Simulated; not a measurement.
WS₂ in space group P6_3/mmc (No. 194; W on 2c, S on 4f), LDA (plane waves, PAW), all energies at zero smearing, with the estimated change up to a 700 eV cutoff added, with one set of potentials and settings (totals compare only within such a set). Cell of 6 atoms (2 W, 4 S): -23743.386 eV.

```csv
element,reference phase,E (eV/atom)
W,"Im-3m, 1 atoms in the cell",-10129.8416
S,"Fddd, 32 atoms in the cell",-869.4931
```

Formation energy per atom, worked out: (-23743.386 − 2×(-10129.8416) − 4×(-869.4931))/6 = -0.955 eV/atom (-92 kJ per mol of atoms), at 0 K, without zero-point energy or fitted corrections.

Measured, for comparison: ΔH_f (eV/atom) -0.90 [room temperature; 298 K; as given in Amanda Wang, Ryan Kingsbury, Matthew McDermott et al., Scientific Reports (2021), doi:10.1038/s41598-021-94550-5] against -0.96. The calculation is for a static lattice.

The cell was relaxed with LDA under the symmetry of its start; phonons on a q-mesh show no instability. No spin polarisation was allowed. A crystal of weakly bound layers computed without a dispersion correction: the cell and the soft elastic constants depend strongly on that. The references are the lowest solids computed at this level, not always the standard phases. Scalar-relativistic: spin–orbit coupling is off unless named, which matters more the heavier the elements.

Potentials: the later of the program's two PAW sets.
